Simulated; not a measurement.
According to DFT-PBE with PAW potentials, Ti5Si3 in the hexagonal phase (P6_3/mcm; Ti on 4d, Ti on 6g, Si on 6g) relaxes to a = 7.470 Å, c = 5.129 Å. Against the elements it lies at -0.77 eV/atom, with no fitted shifts.

Electronic character: metallic (no gap).

Measured, for comparison: ΔH_f (eV/atom) -0.76 [room temperature; 298 K; as given in Amanda Wang, Ryan Kingsbury, Matthew McDermott et al., Scientific Reports (2021), doi:10.1038/s41598-021-94550-5] against -0.77. The calculation is for a static lattice.

The first step of the workflow began from a Materials Project structure, measured or hypothetical; the Crystallography Open Database files this formula in space group No. 193, but the cells were not matched. Its standing as an ambient phase is unchecked. The cell was relaxed with PBE under the symmetry of its start; its stability against distortions is not shown here. The run is not spin-polarised. The references are the lowest solids computed at this level, not always the standard phases.

Potentials: the later of the program's two PAW sets.
